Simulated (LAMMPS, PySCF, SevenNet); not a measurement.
**Ladder of methods for the cohesive energy of cubic BN**

Reference value: 6.76 eV/atom (measured, static lattice: zero-point vibration energy added; as tabulated in Mejia-Rodriguez and Trickey (2018), arXiv:1807.09216).

```json
[
 {"level (code)": "ExTeP BN.extep (LAMMPS)", "value (eV/atom)": "6.74", "cell (Å³/atom)": "5.63"},
 {"level (code)": "SevenNet-l3i5", "value (eV/atom)": "6.78", "cell (Å³/atom)": "5.92"},
 {"level (code)": "PBE (PySCF)", "value (eV/atom)": "?", "cell (Å³/atom)": "5.96"},
 {"level (code)": "Hartree–Fock (PySCF)", "value (eV/atom)": "4.82 ± 0.09", "cell (Å³/atom)": "5.81"},
 {"level (code)": "MP2 (PySCF)", "value (eV/atom)": "7.29 ± 0.1", "cell (Å³/atom)": "5.81"}
]
```

### Question
Complete the blanks.

### Answer

- PBE (PySCF), value (eV/atom): 6.92 ± 0.05

Errors against the reference: ExTeP BN.extep -0.02 eV/atom, SevenNet-l3i5 +0.02 eV/atom, PBE +0.16 eV/atom, Hartree–Fock -1.94 eV/atom, MP2 +0.53 eV/atom.

Leaving aside ExTeP BN.extep (such potentials are often fitted to it), SevenNet-l3i5 (doubt noted below): Closest of the ranked levels: PBE (+0.16 eV/atom). Among them Hartree–Fock (-1.94 eV/atom) misses by most. Of the ranked levels only PBE lands within 0.3 eV/atom.

A ± on a computed value is a rough bar: the spread of its extrapolation, a floor set from checks against published values, or a statistical error. SevenNet-l3i5: free atoms can lie outside what these potentials were trained on. Each level is taken at its own relaxed cell.

Empirical potentials (ExTeP BN.extep) are fitted to chosen data: where that held the value shown, agreement is built in, and what lay outside the fit can be far off. Machine-learned potentials (SevenNet-l3i5) are trained on DFT data: a solid inside that data is no test of them.

Differences are worked out from the printed values.
